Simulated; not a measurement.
**C3HFO: a spread of methods and bases**

How do the results and run time of C3HFO respond when the settings are drawn wide?

Method: the settings change from run to run; program: unnamed code, Gaussian basis.

## (1) The relaxed structure

The structure was relaxed beforehand with PBE0-D4 in a triple-zeta def2 set.

6 atoms, charge 0, spin multiplicity 1.

Atoms are counted from 1 here; the program's logs count them from 0.

Bond lengths: O1–C2 1.202 Å, C2–C3 1.443 Å, C2–H6 1.106 Å, C3–C4 1.198 Å, C4–F5 1.263 Å. Angles: O1–C2–C3 124.0°, O1–C2–H6 121.7°, C3–C2–H6 114.3°, C2–C3–C4 177.3°, C3–C4–F5 178.9°.

## (2) wB97X-V/def2-TZVP

Options: charge +1, multiplicity 2, restricted open-shell orbitals, atoms shaken by 0.03 Å, a grid of angular degree 23, a point charge of 2.00 e beside it.

in.yaml reads:

```yaml
crystal:
  periodic: [false, false, false]
  atoms:
    - {symbol: O, position_ang: [0.501158, -1.561113, 1.317967]}
    - {symbol: C, position_ang: [0.025360, -0.462697, 1.037642]}
    - {symbol: C, position_ang: [0.001449, 0.080627, -0.274238]}
    - {symbol: C, position_ang: [0.020838, 0.610168, -1.315964]}
    - {symbol: F, position_ang: [0.023465, 1.199036, -2.437218]}
    - {symbol: H, position_ang: [-0.497448, 0.105889, 1.831639]}
basis:
  gaussian: {orbitals: def2-TZVP, final_grid: {core_spheres: 8, valence_spheres: 7, degree: 23}, point_charges: [{charge: 2.00, position_ang: [3.684, -0.201, -0.876]}]}
total_charge: 1
magnetization: {spin_polarized: false, initial_magnetization: 1}
hamiltonian: {xc: {name: wB97X-V}}
output: {forces: true}
```

Launch:

```console
$ dft run in.yaml --threads 2 --pin off --events-out ev --progress --plain --max-ram 4352MiB
```

The log of the run, cut to the lines that bear on the results:

```text
Functional definition: wB97X-V
  name "wB97X-V"
  cite "Mardirossian & Head-Gordon, Phys. Chem. Chem. Phys. 16, 9904 (2014) doi:10.1039/C3CP54374A"
  cite "Becke, J. Chem. Phys. 107, 8554 (1997) doi:10.1063/1.475007"
  cite "Vydrov & Van Voorhis, J. Chem. Phys. 133, 244103 (2010) doi:10.1063/1.3521275"
[...]
      + integral(e_c_pw_opposite_spin*poly(b97_u_opposite, cos0, cos1)) + vv10(b, c)
891 factors; their error is unknown
192 factors; integrals over basis functions are off by at most 8.9e-6 eV
[...]
mean field -7871.11962172 eV, -289.2583108615 hartree, gradient 4.3e-5 eV, S^2 0.750000; 2 other end points of the search recorded, 0 dependent functions left out
[...]
reference -7871.11962042 eV, -289.2583108138 hartree; 18, 17 occupied and 143, 144 virtual orbitals, 891 factors
Total energy: -7871.11962042 eV, -289.2583108138 hartree
Atom 0 at     0.501158    -1.561113     1.317967 Å, force    -0.047384     0.316753     0.061996 eV/Å
Atom 1 at     0.025360    -0.462697     1.037642 Å, force    -1.187486     0.059591    -0.877992 eV/Å
Atom 2 at     0.001449     0.080627    -0.274238 Å, force     0.988431    -2.463572     4.506088 eV/Å
Atom 3 at     0.020838     0.610168    -1.315964 Å, force    -0.663371     3.052441    -5.716730 eV/Å
Atom 4 at     0.023465     1.199036    -2.437218 Å, force    -0.024351    -0.912054     1.708169 eV/Å
Atom 5 at    -0.497448     0.105889     1.831639 Å, force    -0.029502    -0.016568     0.631626 eV/Å
Dipole moment:    -0.487659    -0.022796     0.829670 e Å
```

Wall time 3.4 s (2 threads of Intel Xeon 6975P-C, shared host).

Largest force 6.514 eV/Å.

## (3) r2SCAN50/pcseg-2

This run has charge -1, multiplicity 2, finite nuclei, D3(BJ) dispersion, the search for lower states set to full.

in.yaml reads:

```yaml
crystal:
  periodic: [false, false, false]
  atoms:
    - {symbol: O, position_ang: [0.450753, -1.591326, 1.275354]}
    - {symbol: C, position_ang: [-0.001665, -0.507060, 1.021760]}
    - {symbol: C, position_ang: [0.025085, 0.092351, -0.290069]}
    - {symbol: C, position_ang: [0.021006, 0.635091, -1.358098]}
    - {symbol: F, position_ang: [0.027537, 1.188941, -2.493224]}
    - {symbol: H, position_ang: [-0.480515, 0.118102, 1.798076]}
basis:
  gaussian: {orbitals: pcseg-2, nuclear_model: gaussian}
total_charge: -1
magnetization: {spin_polarized: true, initial_magnetization: 1}
hamiltonian: {xc: {name: r2SCAN50}, dispersion: d3bj}
scf: {lower_state_search: full}
output: {forces: true}
```

Same command.

The log of the run, cut to the lines that bear on the results:

```text
Warning: the engine holds no damping parameters fitted to this dispersion correction and functional, so the run takes those fitted to r2scan50 beside the three-body term, which d3bj leaves out (hamiltonian.dispersion, under Limitations)
Functional definition: r2SCAN50
  name "r2SCAN50"
  cite "Bursch, Neugebauer, Ehlert & Grimme, J. Chem. Phys. 156, 134105 (2022) doi:10.1063/5.0086040"
  cite "Furness, Kaplan, Ning, Perdew & Sun, J. Phys. Chem. Lett. 11, 8208 (2020) doi:10.1021/acs.jpclett.0c02405"
  cite "Furness, Kaplan, Ning, Perdew & Sun, J. Phys. Chem. Lett. 11, 9248 (2020) doi:10.1021/acs.jpclett.0c03077"
  parent r2scan
[...]
940 factors; their error is unknown
[...]
mean field -7884.16120833 eV, -289.7375803297 hartree, gradient 2.8e-5 eV, S^2 0.776609; 3 other end points of the search recorded, 0 dependent functions left out
[...]
reference -7884.16121581 eV, -289.7375806046 hartree; 19, 18 occupied and 145, 146 virtual orbitals, 940 factors
Total energy: -7884.19201376 eV, -289.7387124085 hartree
Atom 0 at     0.450753    -1.591326     1.275354 Å, force     1.795501    -4.394871     1.189928 eV/Å
Atom 1 at    -0.001665    -0.507060     1.021760 Å, force    -1.655432     4.450609    -1.894139 eV/Å
Atom 2 at     0.025085     0.092351    -0.290069 Å, force    -0.228089    -0.411972     1.789039 eV/Å
Atom 3 at     0.021006     0.635091    -1.358098 Å, force     0.024886    -0.478032     0.850583 eV/Å
Atom 4 at     0.027537     1.188941    -2.493224 Å, force     0.014462     0.806066    -1.673053 eV/Å
Atom 5 at    -0.480515     0.118102     1.798076 Å, force     0.048671     0.028199    -0.262358 eV/Å
Dipole moment:    -0.158702     0.761600    -0.851333 e Å
```

It took 10 s on 2 threads of Intel Xeon 6975P-C, shared host; peak memory 0.45 GiB.

Largest force 5.112 eV/Å, ⟨S²⟩ 0.777.

## (4) HSE06/def2-TZVPP

This run has atoms shaken by 0.08 Å, D3(BJ) with three-body dispersion.

in.yaml reads:

```yaml
crystal:
  periodic: [false, false, false]
  atoms:
    - {symbol: O, position_ang: [0.423323, -1.633725, 1.216572]}
    - {symbol: C, position_ang: [0.111599, -0.502533, 0.889139]}
    - {symbol: C, position_ang: [0.061389, 0.069996, -0.266646]}
    - {symbol: C, position_ang: [0.048421, 0.676875, -1.172888]}
    - {symbol: F, position_ang: [-0.142524, 1.242029, -2.370195]}
    - {symbol: H, position_ang: [-0.588201, 0.332091, 1.802530]}
basis:
  gaussian: {orbitals: def2-TZVPP}
hamiltonian: {xc: {name: HSE06}, dispersion: d3bjatm}
```

The command is unchanged.

The log of the run, cut to the lines that bear on the results:

```text
Functional definition: HSE06
  name "HSE06"
  cite "Heyd, Scuseria & Ernzerhof, J. Chem. Phys. 118, 8207 (2003) doi:10.1063/1.1564060"
  cite "Krukau, Vydrov, Izmaylov & Scuseria, J. Chem. Phys. 125, 224106 (2006) doi:10.1063/1.2404663"
  cite "Heyd & Scuseria, J. Chem. Phys. 120, 7274 (2004) doi:10.1063/1.1668634"
  cite "Ernzerhof & Perdew, J. Chem. Phys. 109, 3313 (1998) doi:10.1063/1.476928"
  cite "Perdew, Burke & Ernzerhof, Phys. Rev. Lett. 77, 3865 (1996) doi:10.1103/PhysRevLett.77.3865"
  parent pbe
[...]
  # The whole range is PBE's own exchange, as in plane waves. The composition of these papers is wPBEh.
[...]
906 factors; their error is unknown
69 factors; integrals over basis functions are off by at most 4.2e-7 eV
[...]
mean field -7879.60792258 eV, -289.5702501647 hartree, gradient 3.6e-5 eV, S^2 0.000000; 0 other end points of the search recorded, 0 dependent functions left out
reference -7879.60795253 eV, -289.5702512653 hartree; 18, 18 occupied and 151, 151 virtual orbitals, 906 factors
Total energy: -7879.66880557 eV, -289.5724875732 hartree
```

Wall time 1.1 s (2 threads of Intel Xeon 6975P-C, shared host).

## (5) r2SCAN0/cc-pVDZ

Options: charge +1, multiplicity 2.

in.yaml reads:

```yaml
crystal:
  periodic: [false, false, false]
  atoms:
    - {symbol: O, position_ang: [0.450753, -1.591326, 1.275354]}
    - {symbol: C, position_ang: [-0.001665, -0.507060, 1.021760]}
    - {symbol: C, position_ang: [0.025085, 0.092351, -0.290069]}
    - {symbol: C, position_ang: [0.021006, 0.635091, -1.358098]}
    - {symbol: F, position_ang: [0.027537, 1.188941, -2.493224]}
    - {symbol: H, position_ang: [-0.480515, 0.118102, 1.798076]}
basis:
  gaussian: {orbitals: cc-pVDZ}
total_charge: 1
magnetization: {spin_polarized: true, initial_magnetization: 1}
hamiltonian: {xc: {name: r2SCAN0}}
output: {forces: true}
```

The command is unchanged.

The log of the run, cut to the lines that bear on the results:

```text
Functional definition: r2SCAN0
  name "r2SCAN0"
  cite "Bursch, Neugebauer, Ehlert & Grimme, J. Chem. Phys. 156, 134105 (2022) doi:10.1063/5.0086040"
  cite "Furness, Kaplan, Ning, Perdew & Sun, J. Phys. Chem. Lett. 11, 8208 (2020) doi:10.1021/acs.jpclett.0c02405"
  cite "Furness, Kaplan, Ning, Perdew & Sun, J. Phys. Chem. Lett. 11, 9248 (2020) doi:10.1021/acs.jpclett.0c03077"
  parent r2scan
[...]
697 factors; integrals over basis functions are off by at most 1.1e-3 eV
[...]
mean field -7872.51269480 eV, -289.3095053530 hartree, gradient 5.9e-5 eV, S^2 0.765112; 1 other end points of the search recorded, 0 dependent functions left out
[...]
reference -7872.51269911 eV, -289.3095055116 hartree; 18, 17 occupied and 57, 58 virtual orbitals, 697 factors
Total energy: -7872.51269911 eV, -289.3095055116 hartree
Atom 0 at     0.450753    -1.591326     1.275354 Å, force     0.621525    -1.601136     0.571519 eV/Å
Atom 1 at    -0.001665    -0.507060     1.021760 Å, force    -0.723375     3.100880    -3.139475 eV/Å
Atom 2 at     0.025085     0.092351    -0.290069 Å, force     0.099046    -1.733712     3.047675 eV/Å
Atom 3 at     0.021006     0.635091    -1.358098 Å, force     0.050082     1.340741    -2.892956 eV/Å
Atom 4 at     0.027537     1.188941    -2.493224 Å, force    -0.036015    -0.816981     1.786092 eV/Å
Atom 5 at    -0.480515     0.118102     1.798076 Å, force    -0.011263    -0.289792     0.627146 eV/Å
Dipole moment:    -0.153066    -0.032459     0.712657 e Å
```

It took 2.3 s on 2 threads of Intel Xeon 6975P-C, shared host.

Largest force 4.472 eV/Å, ⟨S²⟩ 0.765.

## (6) MP2/def2-TZVPP

Options: charge +1, multiplicity 2, coordinates scaled by 0.96.

in.yaml reads:

```yaml
crystal:
  periodic: [false, false, false]
  atoms:
    - {symbol: O, position_ang: [0.432723, -1.527673, 1.224340]}
    - {symbol: C, position_ang: [-0.001599, -0.486778, 0.980890]}
    - {symbol: C, position_ang: [0.024081, 0.088656, -0.278466]}
    - {symbol: C, position_ang: [0.020166, 0.609688, -1.303774]}
    - {symbol: F, position_ang: [0.026435, 1.141383, -2.393495]}
    - {symbol: H, position_ang: [-0.461295, 0.113378, 1.726153]}
basis:
  gaussian: {orbitals: def2-TZVPP}
total_charge: 1
magnetization: {spin_polarized: true, initial_magnetization: 1}
hamiltonian: {xc: {name: HF}}
correlation: {method: mp2}
```

The command is unchanged.

The log of the run, cut to the lines that bear on the results:

```text
Functional definition: HF
  name "HF"
  cite "Fock, Z. Phys. 61, 126 (1930) doi:10.1007/BF01340294"
  parent pbe
[...]
1084 factors; integrals over basis functions are off by at most 7.9e-4 eV
[...]
mean field -7840.70456506 eV, -288.1405781456 hartree, gradient 2.7e-6 eV, S^2 0.787802; 9 other end points of the search recorded, 0 dependent functions left out
5 core orbitals not correlated: weight in the atoms' cores, before any rotation towards them, 1.000 or more for the frozen orbitals, at most 0.000 for the correlated occupied ones
reference -7840.70456506 eV, -288.1405781456 hartree; 13, 12 occupied and 151, 152 virtual orbitals, 1084 factors
second order -22.88602037 eV of doubles, -0.00000000 eV of singles
Total energy: -7863.59058543 eV, -288.9816238815 hartree
```

It took 9 s on 2 threads of Intel Xeon 6975P-C, shared host.

⟨S²⟩ 0.788.

## (7) SVWN5/def2-TZVPD

Set apart from the defaults: atoms shaken by 0.03 Å, density fitting with def2-universal-jkfit, the search for lower states set to light.

in.yaml reads:

```yaml
crystal:
  periodic: [false, false, false]
  atoms:
    - {symbol: O, position_ang: [0.439250, -1.508345, 1.264072]}
    - {symbol: C, position_ang: [-0.007210, -0.516773, 1.047584]}
    - {symbol: C, position_ang: [0.064225, 0.083570, -0.238168]}
    - {symbol: C, position_ang: [0.042326, 0.641032, -1.349257]}
    - {symbol: F, position_ang: [0.035649, 1.182010, -2.444780]}
    - {symbol: H, position_ang: [-0.519127, 0.127544, 1.802115]}
basis:
  gaussian: {orbitals: def2-TZVPD, fitting: {mean_field: def2-universal-jkfit}}
hamiltonian: {xc: {name: SVWN5}}
scf: {lower_state_search: light}
```

Same command.

The log of the run:

```text
Functional definition: SVWN5
  name "SVWN5"
  cite "Dirac, Proc. Camb. Phil. Soc. 26, 376 (1930) doi:10.1017/S0305004100016108"
  cite "Slater, Phys. Rev. 81, 385 (1951) doi:10.1103/PhysRev.81.385"
  cite "Vosko, Wilk & Nusair, Can. J. Phys. 58, 1200 (1980) doi:10.1139/p80-159"
  exchange = slater_x
  correlation = vwn5_c
397 factors; integrals over basis functions are off by at most 1.6e0 eV
mean field evaluation 1: about -7819.3492 eV, gradient 7.3e1 eV
mean field evaluation 2: about -7712.0156 eV, gradient 1.9e2 eV
mean field evaluation 4: about -7829.9699 eV, gradient 1.3e1 eV
mean field evaluation 8: about -7830.3885 eV, gradient 7.0e-1 eV
mean field evaluation 16: about -7830.3906 eV, gradient 6.8e-5 eV
mean field -7830.39058996 eV, -287.7615465517 hartree, gradient 6.8e-5 eV, S^2 0.000000; 0 other end points of the search recorded, 0 dependent functions left out
reference -7830.39063953 eV, -287.7615483733 hartree; 18, 18 occupied and 182, 182 virtual orbitals, 397 factors
Total energy: -7830.39063953 eV, -287.7615483733 hartree
```

Wall time 0.65 s (2 threads of Intel Xeon 6975P-C, shared host).

## (8) r2SCANh/ANO-RCC-VTZP

This run has a point charge of 0.50 e beside it, D3(BJ) dispersion.

in.yaml reads:

```yaml
crystal:
  periodic: [false, false, false]
  atoms:
    - {symbol: O, position_ang: [0.450753, -1.591326, 1.275354]}
    - {symbol: C, position_ang: [-0.001665, -0.507060, 1.021760]}
    - {symbol: C, position_ang: [0.025085, 0.092351, -0.290069]}
    - {symbol: C, position_ang: [0.021006, 0.635091, -1.358098]}
    - {symbol: F, position_ang: [0.027537, 1.188941, -2.493224]}
    - {symbol: H, position_ang: [-0.480515, 0.118102, 1.798076]}
basis:
  gaussian: {orbitals: ANO-RCC-VTZP, point_charges: [{charge: 0.50, position_ang: [3.918, 0.873, -0.863]}]}
hamiltonian: {xc: {name: r2SCANh}, dispersion: d3bj}
output: {forces: true}
```

Launched as before.

The log of the run, cut to the lines that bear on the results:

```text
Warning: the engine holds no damping parameters fitted to this dispersion correction and functional, so the run takes those fitted to r2scanh beside the three-body term, which d3bj leaves out (hamiltonian.dispersion, under Limitations)
Functional definition: r2SCANh
  name "r2SCANh"
  cite "Bursch, Neugebauer, Ehlert & Grimme, J. Chem. Phys. 156, 134105 (2022) doi:10.1063/5.0086040"
  cite "Furness, Kaplan, Ning, Perdew & Sun, J. Phys. Chem. Lett. 11, 8208 (2020) doi:10.1021/acs.jpclett.0c02405"
  cite "Furness, Kaplan, Ning, Perdew & Sun, J. Phys. Chem. Lett. 11, 9248 (2020) doi:10.1021/acs.jpclett.0c03077"
  parent r2scan
[...]
1101 factors; their error is unknown
[...]
mean field -7891.71055325 eV, -290.0150136383 hartree, gradient 3.8e-5 eV, S^2 0.000000; 0 other end points of the search recorded, 0 dependent functions left out
[...]
reference -7891.71057197 eV, -290.0150143263 hartree; 18, 18 occupied and 146, 146 virtual orbitals, 1101 factors
Total energy: -7891.73590569 eV, -290.0159453234 hartree
Relativity: scalar
Atom 0 at     0.450753    -1.591326     1.275354 Å, force     0.108977    -0.020266    -0.057785 eV/Å
Atom 1 at    -0.001665    -0.507060     1.021760 Å, force    -0.166139     0.093443     0.155593 eV/Å
Atom 2 at     0.025085     0.092351    -0.290069 Å, force     0.108046    -0.020229     0.028070 eV/Å
Atom 3 at     0.021006     0.635091    -1.358098 Å, force    -0.043015     0.069746    -0.130307 eV/Å
Atom 4 at     0.027537     1.188941    -2.493224 Å, force    -0.022372    -0.035417     0.060310 eV/Å
Atom 5 at    -0.480515     0.118102     1.798076 Å, force     0.019591    -0.049111    -0.076691 eV/Å
Dipole moment:    -0.273391     0.468582    -0.166856 e Å
```

It took 4.6 s on 2 threads of Intel Xeon 6975P-C, shared host; peak memory 0.44 GiB.

Largest force 0.246 eV/Å, dipole 2.73 D.

## (9) PBE0-DH/cc-pVDZ

in.yaml: that of step 8 with these lines changed.

```diff
@@ -10,4 +10,3 @@
 basis:
-  gaussian: {orbitals: ANO-RCC-VTZP, point_charges: [{charge: 0.50, position_ang: [3.918, 0.873, -0.863]}]}
-hamiltonian: {xc: {name: r2SCANh}, dispersion: d3bj}
-output: {forces: true}
+  gaussian: {orbitals: cc-pVDZ}
+hamiltonian: {xc: {name: PBE0-DH}}
```

Same command.

The log of the run, cut to the lines that bear on the results:

```text
Functional definition: PBE0-DH
  name "PBE0-DH"
  cite "Brémond & Adamo, J. Chem. Phys. 135, 024106 (2011) doi:10.1063/1.3604569"
  cite "Perdew, Burke & Ernzerhof, Phys. Rev. Lett. 77, 3865 (1996) doi:10.1103/PhysRevLett.77.3865"
[...]
697 factors; integrals over basis functions are off by at most 1.1e-3 eV
[...]
mean field -7875.53926284 eV, -289.4207296770 hartree, gradient 1.4e-6 eV, S^2 0.000000; 0 other end points of the search recorded, 0 dependent functions left out
5 core orbitals not correlated: weight in the atoms' cores, before any rotation towards them, 1.000 or more for the frozen orbitals, at most 0.000 for the correlated occupied ones
reference -7875.53927235 eV, -289.4207300267 hartree; 13, 13 occupied and 57, 57 virtual orbitals, 697 factors
second order -25.07948150 eV of doubles, -0.00000000 eV of singles
Total energy: -7878.67420754 eV, -289.5359367699 hartree
```

Run time: 0.8 s. Hardware: 2 threads of Intel Xeon 6975P-C, shared host.

## (10) RPA/6-31G

Set apart from the defaults: multiplicity 3, relativity set to scalar, the search for lower states set to full.

in.yaml: that of step 9 with these lines changed.

```diff
@@ -10,3 +10,6 @@
 basis:
-  gaussian: {orbitals: cc-pVDZ}
-hamiltonian: {xc: {name: PBE0-DH}}
+  gaussian: {orbitals: 6-31G}
+magnetization: {spin_polarized: true, initial_magnetization: 2}
+hamiltonian: {xc: {name: PBE}, pseudopotentials: {relativity: scalar}}
+correlation: {method: rpa}
+scf: {lower_state_search: full}
```

Launched as before.

The log of the run, cut to the lines that bear on the results:

```text
Functional definition: PBE
  name "PBE"
  cite "Perdew, Burke & Ernzerhof, Phys. Rev. Lett. 77, 3865 (1996) doi:10.1103/PhysRevLett.77.3865"
  parent pbe
[...]
563 factors; integrals over basis functions are off by at most 2.6e-4 eV
[...]
mean field -7878.13202752 eV, -289.5160120218 hartree, gradient 4.9e-6 eV, S^2 2.004320; 17 other end points of the search recorded, 0 dependent functions left out
5 core orbitals not correlated: weight in the atoms' cores, before any rotation towards them, 1.000 or more for the frozen orbitals, at most 0.000 for the correlated occupied ones
reference -7844.38380815 eV, -288.2757878351 hartree; 14, 12 occupied and 28, 30 virtual orbitals, 563 factors
Total energy: -7863.67015645 eV, -288.9845480625 hartree
Relativity: scalar
```

Run time: 4.1 s. Hardware: 2 threads of Intel Xeon 6975P-C, shared host.

⟨S²⟩ 2.004.

## (11) All runs side by side

```
               level  charge  multiplicity               geometry  functions  energy (eV)    time
   wB97X-V/def2-TZVP       1             2   shaken, point charge        161    -7871.120   3.4 s
    r2SCAN50/pcseg-2      -1             2                relaxed        164    -7884.192    10 s
    HSE06/def2-TZVPP       0             1                 shaken        169    -7879.669   1.1 s
     r2SCAN0/cc-pVDZ       1             2                relaxed         75    -7872.513   2.3 s
      MP2/def2-TZVPP       1             2                 scaled        169    -7863.591     9 s
    SVWN5/def2-TZVPD       0             1                 shaken        200    -7830.391  0.65 s
r2SCANh/ANO-RCC-VTZP       0             1  relaxed, point charge        164    -7891.736   4.6 s
     PBE0-DH/cc-pVDZ       0             1                relaxed         75    -7878.674   0.8 s
           RPA/6-31G       0             3                relaxed         47    -7863.670   4.1 s
```

## (12) Summary of results

| quantity | value |
| --- | --- |
| runs | 9 |
| quickest | SVWN5/def2-TZVPD, 0.65 s |
| slowest | r2SCAN50/pcseg-2, 10 s |

The runs differ in state or geometry as well as level, so their energies can't be set against each other. r2SCAN50/pcseg-2 took 15 times as long as SVWN5/def2-TZVPD. The jobs differ in tasks and options as well as level.
